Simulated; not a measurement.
According to PBE+D3(BJ) in a plane-wave PAW code, Cs in the bcc (W type) structure (Im-3m) relaxes to a = 6.040 Å. Cs has 8 nearest neighbours from 5.23 Å (cubic).

Electronic character: metallic (no gap).

The bulk modulus is 2.1 GPa. The relaxed-ion elastic constants in GPa are C11 = 2.4, C12 = 2.0, C44 = 1.7. The elastic constants imply a Debye temperature near 43.7 K.

Measured, for comparison: a (Å) 6.039 [static lattice; 0 K; as given in Gábor I. Csonka, John P. Perdew, Adrienn Ruzsinszky et al., Physical Review B (2009), arXiv:0903.4037] against 6.040; B₀ (GPa) 2.1 [static lattice; 0 K; as given in H. Levämäki, M. P. J. Punkkinen, K. Kokko et al., Physical Review B (2014), arXiv:1402.3671] against 2.1; C11 (GPa) 2.6 [temperature not stated; as given in arXiv:1601.06701] against 2.4. The calculation is for a static lattice.

The PBE+D3(BJ) relaxation kept the symmetry of its start. The pairwise dispersion correction was not fitted to metals. As this level gives no gap, shear constants depend on the k-mesh and smearing (Fermi–Dirac, 0.1 eV here). Spin–orbit coupling is left out wherever it is not named.

Potentials: the later of the program's two PAW sets.
